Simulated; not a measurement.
# AlSiH3 (triplet): PBE, r2SCAN, PBE0 over a scan of the distance Al1–H4 along a hydrogen transfer, cc-pVDZ, part 2 of 3

Gaussian basis; cc-pVDZ, all electrons in the functionals. The steps go on from the part before.

## 14. r2SCAN, 1.827 Å

The input, in.yaml:

```yaml
crystal:
  periodic: [false, false, false]
  atoms:
    - {symbol: Al, position_ang: [-1.875234, 0.000000, 0.000000]}
    - {symbol: H, position_ang: [-2.668158, 1.373384, 0.000000]}
    - {symbol: H, position_ang: [-2.668158, -1.373384, 0.000000]}
    - {symbol: H, position_ang: [-0.048234, 0.000000, 0.000000]}
    - {symbol: Si, position_ang: [1.994766, 0.000000, 0.000000]}
basis:
  gaussian: {orbitals: cc-pVDZ}
magnetization: {spin_polarized: true, initial_magnetization: 2}
hamiltonian: {xc: {name: r2SCAN}}
output: {forces: true}
```

Command:

```
$ dft run in.yaml --threads 1 --pin off --events-out ev --progress --plain --max-ram 2393MiB
```

Output:

```text
Functional definition: r2SCAN
  name "r2SCAN"
  cite "Furness, Kaplan, Ning, Perdew & Sun, J. Phys. Chem. Lett. 11, 8208 (2020) doi:10.1021/acs.jpclett.0c02405"
  cite "Furness, Kaplan, Ning, Perdew & Sun, J. Phys. Chem. Lett. 11, 9248 (2020) doi:10.1021/acs.jpclett.0c03077"
  parent r2scan
  parameter k0 = 0.174
  parameter k1 = 0.065
  parameter a1 = 4.9479
  exchange = r2scan_x(k0 = k0, k1 = k1, a1 = a1)
  correlation = r2scan_c
665 factors; their error is unknown
mean field evaluation 1: about -14516.8935 eV, gradient 8.0e0 eV
mean field evaluation 2: about -14517.3472 eV, gradient 4.1e0 eV
mean field evaluation 4: about -14517.5065 eV, gradient 3.9e-1 eV
mean field evaluation 8: about -14517.4818 eV, gradient 6.7e-2 eV
mean field evaluation 16: about -14517.4819 eV, gradient 3.6e-5 eV
mean field evaluation 32: about -14516.0417 eV, gradient 3.8e0 eV
mean field evaluation 64: about -14515.4809 eV, gradient 1.1e0 eV
mean field evaluation 96: about -14517.4819 eV, gradient 3.6e-5 eV
mean field -14517.48187966 eV, -533.5076187749 hartree, gradient 3.6e-5 eV, S^2 2.010661; 13 other end points of the search recorded, 0 dependent functions left out
the calculation of the forces begins
reference -14517.48189521 eV, -533.5076193464 hartree; 16, 14 occupied and 35, 37 virtual orbitals, 665 factors
Total energy: -14517.48189521 eV, -533.5076193464 hartree
Atom 0 at    -1.875234     0.000000     0.000000 Å, force     1.241200    -0.000000    -0.000000 eV/Å
Atom 1 at    -2.668158     1.373384     0.000000 Å, force     0.203632     0.088389     0.000000 eV/Å
Atom 2 at    -2.668158    -1.373384     0.000000 Å, force     0.203632    -0.088389    -0.000000 eV/Å
Atom 3 at    -0.048234     0.000000     0.000000 Å, force    -0.855060     0.000000     0.000000 eV/Å
Atom 4 at     1.994766     0.000000     0.000000 Å, force    -0.793405     0.000000    -0.000000 eV/Å
Dipole moment:    -0.605484     0.000000    -0.000000 e Å
```

Wall time 21 s (1 thread of Intel Xeon Platinum 8488C, shared host).

From the report: ⟨S²⟩ of the determinant 2.011 (pure triplet: 2.00).

From 1.586 Å: +0.8 kcal/mol.

## 15. r2SCAN, 1.948 Å

The input, in.yaml:

```yaml
crystal:
  periodic: [false, false, false]
  atoms:
    - {symbol: Al, position_ang: [-1.877333, 0.000000, 0.000000]}
    - {symbol: H, position_ang: [-2.670257, 1.373384, 0.000000]}
    - {symbol: H, position_ang: [-2.670257, -1.373384, 0.000000]}
    - {symbol: H, position_ang: [0.070667, 0.000000, 0.000000]}
    - {symbol: Si, position_ang: [1.992667, 0.000000, 0.000000]}
basis:
  gaussian: {orbitals: cc-pVDZ}
magnetization: {spin_polarized: true, initial_magnetization: 2}
hamiltonian: {xc: {name: r2SCAN}}
```

Launched as before.

Output (excerpt; [...] marks lines left out):

```text
Functional definition: r2SCAN
  name "r2SCAN"
  cite "Furness, Kaplan, Ning, Perdew & Sun, J. Phys. Chem. Lett. 11, 8208 (2020) doi:10.1021/acs.jpclett.0c02405"
  cite "Furness, Kaplan, Ning, Perdew & Sun, J. Phys. Chem. Lett. 11, 9248 (2020) doi:10.1021/acs.jpclett.0c03077"
  parent r2scan
[...]
665 factors; their error is unknown
[...]
mean field -14517.35428485 eV, -533.5029297520 hartree, gradient 1.7e-5 eV, S^2 2.011328; 14 other end points of the search recorded, 0 dependent functions left out
reference -14517.35430045 eV, -533.5029303252 hartree; 16, 14 occupied and 35, 37 virtual orbitals, 665 factors
Total energy: -14517.35430045 eV, -533.5029303252 hartree
```

Wall time 18 s (1 thread of Intel Xeon Platinum 8488C, shared host).

From the report: ⟨S²⟩ of the determinant 2.011 (pure triplet: 2.00).

From 1.586 Å: +3.7 kcal/mol.

## 16. r2SCAN, 2.068 Å

The input, in.yaml:

```yaml
crystal:
  periodic: [false, false, false]
  atoms:
    - {symbol: Al, position_ang: [-1.879416, 0.000000, 0.000000]}
    - {symbol: H, position_ang: [-2.672339, 1.373384, 0.000000]}
    - {symbol: H, position_ang: [-2.672339, -1.373384, 0.000000]}
    - {symbol: H, position_ang: [0.188584, 0.000000, 0.000000]}
    - {symbol: Si, position_ang: [1.990584, 0.000000, 0.000000]}
basis:
  gaussian: {orbitals: cc-pVDZ}
magnetization: {spin_polarized: true, initial_magnetization: 2}
hamiltonian: {xc: {name: r2SCAN}}
output: {forces: true}
```

Launched as before.

Output:

```text
Functional definition: r2SCAN
  name "r2SCAN"
  cite "Furness, Kaplan, Ning, Perdew & Sun, J. Phys. Chem. Lett. 11, 8208 (2020) doi:10.1021/acs.jpclett.0c02405"
  cite "Furness, Kaplan, Ning, Perdew & Sun, J. Phys. Chem. Lett. 11, 9248 (2020) doi:10.1021/acs.jpclett.0c03077"
  parent r2scan
  parameter k0 = 0.174
  parameter k1 = 0.065
  parameter a1 = 4.9479
  exchange = r2scan_x(k0 = k0, k1 = k1, a1 = a1)
  correlation = r2scan_c
665 factors; their error is unknown
mean field evaluation 1: about -14516.2886 eV, gradient 9.3e0 eV
mean field evaluation 2: about -14506.3335 eV, gradient 2.5e1 eV
mean field evaluation 4: about -14517.2034 eV, gradient 1.0e0 eV
mean field evaluation 8: about -14517.2186 eV, gradient 4.5e-2 eV
mean field evaluation 16: about -14517.1912 eV, gradient 1.9e-4 eV
mean field evaluation 32: about -14515.6013 eV, gradient 2.5e-2 eV
mean field evaluation 64: about -14517.1444 eV, gradient 1.2e0 eV
mean field evaluation 96: about -14517.0871 eV, gradient 9.2e-1 eV
mean field -14517.19115297 eV, -533.4969347659 hartree, gradient 6.9e-6 eV, S^2 2.012183; 13 other end points of the search recorded, 0 dependent functions left out
the calculation of the forces begins
reference -14517.19116860 eV, -533.4969353403 hartree; 16, 14 occupied and 35, 37 virtual orbitals, 665 factors
Total energy: -14517.19116860 eV, -533.4969353403 hartree
Atom 0 at    -1.879416     0.000000     0.000000 Å, force     1.549955    -0.000000     0.000000 eV/Å
Atom 1 at    -2.672339     1.373384     0.000000 Å, force     0.296148     0.120944    -0.000000 eV/Å
Atom 2 at    -2.672339    -1.373384     0.000000 Å, force     0.296148    -0.120944    -0.000000 eV/Å
Atom 3 at     0.188584     0.000000     0.000000 Å, force    -1.497834    -0.000000     0.000000 eV/Å
Atom 4 at     1.990584     0.000000     0.000000 Å, force    -0.644418    -0.000000    -0.000000 eV/Å
Dipole moment:    -0.782132     0.000000     0.000000 e Å
```

Run time: 21 s. Hardware: 1 thread of Intel Xeon Platinum 8488C, shared host.

From the report: ⟨S²⟩ of the determinant 2.012 (pure triplet: 2.00).

From 1.586 Å: +7.5 kcal/mol.

## 17. r2SCAN, 2.189 Å

The input, in.yaml:

```yaml
crystal:
  periodic: [false, false, false]
  atoms:
    - {symbol: Al, position_ang: [-1.881515, 0.000000, 0.000000]}
    - {symbol: H, position_ang: [-2.674439, 1.373384, 0.000000]}
    - {symbol: H, position_ang: [-2.674439, -1.373384, 0.000000]}
    - {symbol: H, position_ang: [0.307485, 0.000000, 0.000000]}
    - {symbol: Si, position_ang: [1.988485, 0.000000, 0.000000]}
basis:
  gaussian: {orbitals: cc-pVDZ}
magnetization: {spin_polarized: true, initial_magnetization: 2}
hamiltonian: {xc: {name: r2SCAN}}
```

The command is unchanged.

Output (excerpt; [...] marks lines left out):

```text
Functional definition: r2SCAN
  name "r2SCAN"
  cite "Furness, Kaplan, Ning, Perdew & Sun, J. Phys. Chem. Lett. 11, 8208 (2020) doi:10.1021/acs.jpclett.0c02405"
  cite "Furness, Kaplan, Ning, Perdew & Sun, J. Phys. Chem. Lett. 11, 9248 (2020) doi:10.1021/acs.jpclett.0c03077"
  parent r2scan
[...]
665 factors; their error is unknown
[...]
mean field -14516.98803077 eV, -533.4894701631 hartree, gradient 5.1e-6 eV, S^2 2.013475; 14 other end points of the search recorded, 0 dependent functions left out
reference -14516.98804641 eV, -533.4894707377 hartree; 16, 14 occupied and 35, 37 virtual orbitals, 665 factors
Total energy: -14516.98804641 eV, -533.4894707377 hartree
```

It took 19 s on 1 thread of Intel Xeon Platinum 8488C, shared host.

From the report: ⟨S²⟩ of the determinant 2.013 (pure triplet: 2.00).

From 1.586 Å: +12.1 kcal/mol.

## 18. r2SCAN, 2.309 Å

The input, in.yaml:

```yaml
crystal:
  periodic: [false, false, false]
  atoms:
    - {symbol: Al, position_ang: [-1.883597, 0.000000, 0.000000]}
    - {symbol: H, position_ang: [-2.676521, 1.373384, 0.000000]}
    - {symbol: H, position_ang: [-2.676521, -1.373384, 0.000000]}
    - {symbol: H, position_ang: [0.425403, 0.000000, 0.000000]}
    - {symbol: Si, position_ang: [1.986403, 0.000000, 0.000000]}
basis:
  gaussian: {orbitals: cc-pVDZ}
magnetization: {spin_polarized: true, initial_magnetization: 2}
hamiltonian: {xc: {name: r2SCAN}}
```

Same command.

Output (excerpt; [...] marks lines left out):

```text
Functional definition: r2SCAN
  name "r2SCAN"
  cite "Furness, Kaplan, Ning, Perdew & Sun, J. Phys. Chem. Lett. 11, 8208 (2020) doi:10.1021/acs.jpclett.0c02405"
  cite "Furness, Kaplan, Ning, Perdew & Sun, J. Phys. Chem. Lett. 11, 9248 (2020) doi:10.1021/acs.jpclett.0c03077"
  parent r2scan
[...]
665 factors; their error is unknown
[...]
mean field -14516.73703458 eV, -533.4802462230 hartree, gradient 8.3e-6 eV, S^2 2.021032; 17 other end points of the search recorded, 0 dependent functions left out
reference -14516.73705023 eV, -533.4802467982 hartree; 16, 14 occupied and 35, 37 virtual orbitals, 665 factors
Total energy: -14516.73705023 eV, -533.4802467982 hartree
```

Wall time 25 s (1 thread of Intel Xeon Platinum 8488C, shared host).

From the report: ⟨S²⟩ of the determinant 2.021 (pure triplet: 2.00).

From 1.586 Å: +17.9 kcal/mol.

## 19. r2SCAN, 2.430 Å

The input, in.yaml:

```yaml
crystal:
  periodic: [false, false, false]
  atoms:
    - {symbol: Al, position_ang: [-1.885697, 0.000000, 0.000000]}
    - {symbol: H, position_ang: [-2.678620, 1.373384, 0.000000]}
    - {symbol: H, position_ang: [-2.678620, -1.373384, 0.000000]}
    - {symbol: H, position_ang: [0.544303, 0.000000, 0.000000]}
    - {symbol: Si, position_ang: [1.984303, 0.000000, 0.000000]}
basis:
  gaussian: {orbitals: cc-pVDZ}
magnetization: {spin_polarized: true, initial_magnetization: 2}
hamiltonian: {xc: {name: r2SCAN}}
```

Same command.

Output (excerpt; [...] marks lines left out):

```text
Functional definition: r2SCAN
  name "r2SCAN"
  cite "Furness, Kaplan, Ning, Perdew & Sun, J. Phys. Chem. Lett. 11, 8208 (2020) doi:10.1021/acs.jpclett.0c02405"
  cite "Furness, Kaplan, Ning, Perdew & Sun, J. Phys. Chem. Lett. 11, 9248 (2020) doi:10.1021/acs.jpclett.0c03077"
  parent r2scan
[...]
665 factors; their error is unknown
[...]
mean field -14516.44083459 eV, -533.4693610744 hartree, gradient 7.6e-6 eV, S^2 2.070755; 8 other end points of the search recorded, 0 dependent functions left out
reference -14516.44085041 eV, -533.4693616557 hartree; 16, 14 occupied and 35, 37 virtual orbitals, 665 factors
Total energy: -14516.44085041 eV, -533.4693616557 hartree
```

It took 32 s on 1 thread of Intel Xeon Platinum 8488C, shared host.

From the report: ⟨S²⟩ of the determinant 2.071 (pure triplet: 2.00).

From 1.586 Å: +24.8 kcal/mol.

## 20. PBE0, 1.475 Å

The input, in.yaml:

```yaml
crystal:
  periodic: [false, false, false]
  atoms:
    - {symbol: Al, position_ang: [-1.869126, 0.000000, 0.000000]}
    - {symbol: H, position_ang: [-2.662050, 1.373384, 0.000000]}
    - {symbol: H, position_ang: [-2.662050, -1.373384, 0.000000]}
    - {symbol: H, position_ang: [-0.394126, 0.000000, 0.000000]}
    - {symbol: Si, position_ang: [2.000874, 0.000000, 0.000000]}
basis:
  gaussian: {orbitals: cc-pVDZ}
magnetization: {spin_polarized: true, initial_magnetization: 2}
hamiltonian: {xc: {name: PBE0}}
output: {forces: true, orbitals: {seedname: orbitals}}
```

Same command.

Output:

```text
Functional definition: PBE0
  name "PBE0"
  cite "Adamo & Barone, J. Chem. Phys. 110, 6158 (1999) doi:10.1063/1.478522"
  cite "Perdew, Burke & Ernzerhof, Phys. Rev. Lett. 77, 3865 (1996) doi:10.1103/PhysRevLett.77.3865"
  parent pbe
  parameter a = 0.25
  parameter kappa = 0.804
  parameter beta = 0.06672455060314922
  exchange = (1 - a)*pbe_x(kappa = kappa, mu = beta*pi^2/3) + a*exact_x
  correlation = pbe_c(beta = beta)
493 factors; integrals over basis functions are off by at most 1.2e-3 eV
mean field evaluation 1: about -14511.9492 eV, gradient 6.6e0 eV
mean field evaluation 2: about -14512.3430 eV, gradient 2.2e0 eV
mean field evaluation 4: about -14512.3994 eV, gradient 6.2e-1 eV
mean field evaluation 8: about -14512.4303 eV, gradient 4.1e-2 eV
mean field evaluation 16: about -14512.4303 eV, gradient 7.5e-5 eV
mean field -14512.43030366 eV, -533.3219767809 hartree, gradient 1.7e-5 eV, S^2 2.005656; 2 other end points of the search recorded, 0 dependent functions left out
the calculation of the forces begins
reference -14512.43033423 eV, -533.3219779045 hartree; 16, 14 occupied and 35, 37 virtual orbitals, 493 factors
Total energy: -14512.43033423 eV, -533.3219779045 hartree
Atom 0 at    -1.869126     0.000000     0.000000 Å, force    -2.107141     0.000000     0.000000 eV/Å
Atom 1 at    -2.662050     1.373384     0.000000 Å, force     0.027208     0.106448    -0.000000 eV/Å
Atom 2 at    -2.662050    -1.373384     0.000000 Å, force     0.027208    -0.106448    -0.000000 eV/Å
Atom 3 at    -0.394126     0.000000     0.000000 Å, force     2.543212    -0.000000    -0.000000 eV/Å
Atom 4 at     2.000874     0.000000     0.000000 Å, force    -0.490487     0.000000     0.000000 eV/Å
Dipole moment:    -0.250543     0.000000    -0.000000 e Å
```

Wall time 2.8 s (1 thread of Intel Xeon Platinum 8488C, shared host).

From the report: ⟨S²⟩ of the determinant 2.006 (pure triplet: 2.00).

Orbitals, density, ELF and potential are computed afterwards from the orbital file.

Frontier orbitals at PBE0/cc-pVDZ (alpha spin), with the share of their density that lies nearest to each atom:

```tsv
orbital	energy (eV)	lies on
HOMO-1	-5.25	Si5 93 %; H4 6 %
HOMO	-5.23	Si5 94 %
LUMO	-2.62	Si5 76 %; H4 16 %
```

ELF in a plane through or near 5 of the atoms.

Ten even steps from '0' (0.00) to '9' (1.00):
```
0000000000000000000000000000
0000000000000000000000000000
0000000002320000000000000000
0000000179996100000112100000
0000001599999300000244421000
0000004999999400002577753000
0000006999999411002789874100
0000004899997358503889985100
0000001379612189922411264100
0000000024166289942165333100
0000000023177289942177333100
0000001379623189922422364100
0000004899996358503788985100
0000006999999411002789874100
0000004999999400002577753000
0000001599999300000244421000
0000000179996100000112100000
0000000002331000000000000000
0000000000000000000000000000
0000000000000000000000000000
```
The map spans 11.4 Å across and 7.9 Å up, centred on the molecule. Atoms in the plane (x, y in Å): Al1 (-0.8, 0.0), H2 (-1.5, 1.4), H3 (-1.5, -1.4), H4 (0.7, 0.0), Si5 (3.1, 0.0).

On the surface of density 0.002 e/bohr³ the electrostatic potential runs from -0.50 V near Si5 to 4.03 V near Al1.

The spin density lies nearest to Si5 93 %; H4 6 %.

## 21. PBE0, 1.586 Å

The input, in.yaml:

```yaml
crystal:
  periodic: [false, false, false]
  atoms:
    - {symbol: Al, position_ang: [-1.871050, 0.000000, 0.000000]}
    - {symbol: H, position_ang: [-2.663973, 1.373384, 0.000000]}
    - {symbol: H, position_ang: [-2.663973, -1.373384, 0.000000]}
    - {symbol: H, position_ang: [-0.285202, 0.000000, 0.000000]}
    - {symbol: Si, position_ang: [1.998950, 0.000000, 0.000000]}
basis:
  gaussian: {orbitals: cc-pVDZ}
magnetization: {spin_polarized: true, initial_magnetization: 2}
hamiltonian: {xc: {name: PBE0}}
output: {forces: true, orbitals: {seedname: orbitals}}
```

Launched as before.

Output:

```text
Functional definition: PBE0
  name "PBE0"
  cite "Adamo & Barone, J. Chem. Phys. 110, 6158 (1999) doi:10.1063/1.478522"
  cite "Perdew, Burke & Ernzerhof, Phys. Rev. Lett. 77, 3865 (1996) doi:10.1103/PhysRevLett.77.3865"
  parent pbe
  parameter a = 0.25
  parameter kappa = 0.804
  parameter beta = 0.06672455060314922
  exchange = (1 - a)*pbe_x(kappa = kappa, mu = beta*pi^2/3) + a*exact_x
  correlation = pbe_c(beta = beta)
493 factors; integrals over basis functions are off by at most 1.3e-3 eV
mean field evaluation 1: about -14512.1830 eV, gradient 6.3e0 eV
mean field evaluation 2: about -14512.5362 eV, gradient 2.0e0 eV
mean field evaluation 4: about -14512.5806 eV, gradient 5.5e-1 eV
mean field evaluation 8: about -14512.6107 eV, gradient 4.0e-2 eV
mean field evaluation 16: about -14512.6108 eV, gradient 1.1e-4 eV
mean field -14512.61076650 eV, -533.3286086679 hartree, gradient 6.3e-6 eV, S^2 2.006008; 2 other end points of the search recorded, 0 dependent functions left out
the calculation of the forces begins
reference -14512.61079705 eV, -533.3286097907 hartree; 16, 14 occupied and 35, 37 virtual orbitals, 493 factors
Total energy: -14512.61079705 eV, -533.3286097907 hartree
Atom 0 at    -1.871050     0.000000     0.000000 Å, force    -0.424000    -0.000000     0.000000 eV/Å
Atom 1 at    -2.663973     1.373384     0.000000 Å, force     0.076843     0.103405    -0.000000 eV/Å
Atom 2 at    -2.663973    -1.373384     0.000000 Å, force     0.076843    -0.103405    -0.000000 eV/Å
Atom 3 at    -0.285202     0.000000     0.000000 Å, force     0.839262     0.000000     0.000000 eV/Å
Atom 4 at     1.998950     0.000000     0.000000 Å, force    -0.568948    -0.000000    -0.000000 eV/Å
Dipole moment:    -0.355577     0.000000    -0.000000 e Å
```

Wall time 4.3 s (1 thread of Intel Xeon Platinum 8488C, shared host).

From the report: ⟨S²⟩ of the determinant 2.006 (pure triplet: 2.00).

## 22. PBE0, 1.706 Å

The input, in.yaml:

```yaml
crystal:
  periodic: [false, false, false]
  atoms:
    - {symbol: Al, position_ang: [-1.873135, 0.000000, 0.000000]}
    - {symbol: H, position_ang: [-2.666058, 1.373384, 0.000000]}
    - {symbol: H, position_ang: [-2.666058, -1.373384, 0.000000]}
    - {symbol: H, position_ang: [-0.167135, 0.000000, 0.000000]}
    - {symbol: Si, position_ang: [1.996865, 0.000000, 0.000000]}
basis:
  gaussian: {orbitals: cc-pVDZ}
magnetization: {spin_polarized: true, initial_magnetization: 2}
hamiltonian: {xc: {name: PBE0}}
output: {forces: true, orbitals: {seedname: orbitals}}
```

Launched as before.

Output:

```text
Functional definition: PBE0
  name "PBE0"
  cite "Adamo & Barone, J. Chem. Phys. 110, 6158 (1999) doi:10.1063/1.478522"
  cite "Perdew, Burke & Ernzerhof, Phys. Rev. Lett. 77, 3865 (1996) doi:10.1103/PhysRevLett.77.3865"
  parent pbe
  parameter a = 0.25
  parameter kappa = 0.804
  parameter beta = 0.06672455060314922
  exchange = (1 - a)*pbe_x(kappa = kappa, mu = beta*pi^2/3) + a*exact_x
  correlation = pbe_c(beta = beta)
493 factors; integrals over basis functions are off by at most 1.6e-3 eV
mean field evaluation 1: about -14512.2377 eV, gradient 6.3e0 eV
mean field evaluation 2: about -14512.5681 eV, gradient 2.0e0 eV
mean field evaluation 4: about -14512.6079 eV, gradient 4.5e-1 eV
mean field evaluation 8: about -14512.6368 eV, gradient 4.6e-2 eV
mean field evaluation 16: about -14512.6368 eV, gradient 1.3e-4 eV
mean field -14512.63684717 eV, -533.3295671151 hartree, gradient 2.6e-5 eV, S^2 2.006490; 1 other end points of the search recorded, 0 dependent functions left out
the calculation of the forces begins
reference -14512.63687774 eV, -533.3295682383 hartree; 16, 14 occupied and 35, 37 virtual orbitals, 493 factors
Total energy: -14512.63687774 eV, -533.3295682383 hartree
Atom 0 at    -1.873135     0.000000     0.000000 Å, force     0.692291     0.000000    -0.000000 eV/Å
Atom 1 at    -2.666058     1.373384     0.000000 Å, force     0.131055     0.104173    -0.000000 eV/Å
Atom 2 at    -2.666058    -1.373384     0.000000 Å, force     0.131055    -0.104173    -0.000000 eV/Å
Atom 3 at    -0.167135     0.000000     0.000000 Å, force    -0.307271    -0.000000    -0.000000 eV/Å
Atom 4 at     1.996865     0.000000     0.000000 Å, force    -0.647129     0.000000     0.000000 eV/Å
Dipole moment:    -0.479094    -0.000000     0.000000 e Å
```

Wall time 2.3 s (1 thread of Intel Xeon Platinum 8488C, shared host).

From the report: ⟨S²⟩ of the determinant 2.006 (pure triplet: 2.00).

From 1.586 Å: -0.6 kcal/mol.

## 23. PBE0, 1.827 Å

The input, in.yaml:

```yaml
crystal:
  periodic: [false, false, false]
  atoms:
    - {symbol: Al, position_ang: [-1.875234, 0.000000, 0.000000]}
    - {symbol: H, position_ang: [-2.668158, 1.373384, 0.000000]}
    - {symbol: H, position_ang: [-2.668158, -1.373384, 0.000000]}
    - {symbol: H, position_ang: [-0.048234, 0.000000, 0.000000]}
    - {symbol: Si, position_ang: [1.994766, 0.000000, 0.000000]}
basis:
  gaussian: {orbitals: cc-pVDZ}
magnetization: {spin_polarized: true, initial_magnetization: 2}
hamiltonian: {xc: {name: PBE0}}
output: {forces: true, orbitals: {seedname: orbitals}}
```

Same command.

Output:

```text
Functional definition: PBE0
  name "PBE0"
  cite "Adamo & Barone, J. Chem. Phys. 110, 6158 (1999) doi:10.1063/1.478522"
  cite "Perdew, Burke & Ernzerhof, Phys. Rev. Lett. 77, 3865 (1996) doi:10.1103/PhysRevLett.77.3865"
  parent pbe
  parameter a = 0.25
  parameter kappa = 0.804
  parameter beta = 0.06672455060314922
  exchange = (1 - a)*pbe_x(kappa = kappa, mu = beta*pi^2/3) + a*exact_x
  correlation = pbe_c(beta = beta)
494 factors; integrals over basis functions are off by at most 1.9e-3 eV
mean field evaluation 1: about -14512.1403 eV, gradient 6.4e0 eV
mean field evaluation 2: about -14512.4614 eV, gradient 2.5e0 eV
mean field evaluation 4: about -14512.5229 eV, gradient 6.6e-1 eV
mean field evaluation 8: about -14512.5547 eV, gradient 8.1e-2 eV
mean field evaluation 16: about -14512.5549 eV, gradient 2.0e-4 eV
mean field -14512.55486910 eV, -533.3265544766 hartree, gradient 1.3e-5 eV, S^2 2.007115; 1 other end points of the search recorded, 0 dependent functions left out
the calculation of the forces begins
reference -14512.55489971 eV, -533.3265556014 hartree; 16, 14 occupied and 35, 37 virtual orbitals, 494 factors
Total energy: -14512.55489971 eV, -533.3265556014 hartree
Atom 0 at    -1.875234     0.000000     0.000000 Å, force     1.314485     0.000000     0.000000 eV/Å
Atom 1 at    -2.668158     1.373384     0.000000 Å, force     0.184279     0.109388    -0.000000 eV/Å
Atom 2 at    -2.668158    -1.373384     0.000000 Å, force     0.184279    -0.109388     0.000000 eV/Å
Atom 3 at    -0.048234     0.000000     0.000000 Å, force    -0.986356     0.000000    -0.000000 eV/Å
Atom 4 at     1.994766     0.000000     0.000000 Å, force    -0.696686    -0.000000     0.000000 eV/Å
Dipole moment:    -0.607351     0.000000    -0.000000 e Å
```

Wall time 2.9 s (1 thread of Intel Xeon Platinum 8488C, shared host).

From the report: ⟨S²⟩ of the determinant 2.007 (pure triplet: 2.00).

From 1.586 Å: +1.3 kcal/mol.

(Part 2 of 3 ends here.)
